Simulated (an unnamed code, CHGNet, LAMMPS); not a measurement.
# How well does each level of theory give the vacancy formation energy of fcc Cu?

Reference value: 1.35 ± 0.07 eV (measured, midpoint of the printed range, monovacancy, our sources range from 1.05 to 1.35; as tabulated in Mehl and Papaconstantopoulos (1996), arXiv:mtrl-th/9602003).

```
level (code)       value (eV)  difference (eV)
-----------------  ----------  ---------------
EAM smf7 (LAMMPS)        1.20            -0.15
CHGNet-r²SCAN            0.60            -0.75
PBE (unnamed code)             1.10            -0.25
r²SCAN (unnamed code)          1.18            -0.17
HSE06 (unnamed code)           1.09            -0.26
```

Leaving aside HSE06 (doubt noted below): The levels aren't ranked against this reference (sources at odds).

Sites in the supercell: EAM smf7 256, CHGNet-r²SCAN 108, PBE 108, r²SCAN 108, HSE06 108. HSE06: the k mesh is coarse. HSE06: exact exchange on metals is sensitive to the k mesh and can open a false gap. HSE06: the run warned that the count of filled bands differs between k points. Each level is taken at its own relaxed cell. The unnamed code's density-functional and Hartree–Fock values are scalar-relativistic unless marked +SOC, with PAW data made under PBE.

Empirical potentials (EAM smf7) are fitted to chosen data: where that held the value shown, agreement is built in, and what lay outside the fit can be far off. Machine-learned potentials (CHGNet-r²SCAN) are trained on DFT data: having the perfect crystal in that data doesn't ensure a good vacancy energy.

Differences are worked out from the printed values.

The unnamed code is a quantum-chemistry and plane-wave program.
